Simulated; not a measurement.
In plane-wave PAW PBE, GePt in the orthorhombic phase (Pnma; Ge on 4c, Pt on 4c) relaxes to a = 5.837 Å, b = 3.752 Å, c = 6.164 Å. Against the elements it lies at -0.47 eV/atom, with no fitted shifts.

Electronic character: metallic (no gap).

Measured, for comparison: ΔH_f (eV/atom) -0.47 [room temperature; 298 K; as given in Amanda Wang, Ryan Kingsbury, Matthew McDermott et al., Scientific Reports (2021), doi:10.1038/s41598-021-94550-5] against -0.47. The calculation is for a static lattice.

The PBE relaxation kept the symmetry of its start. No spin polarisation was allowed. The references are the lowest solids computed at this level, not always the standard phases. Spin–orbit coupling is left out wherever it is not named.

Potentials: the earlier of the program's two PAW sets.
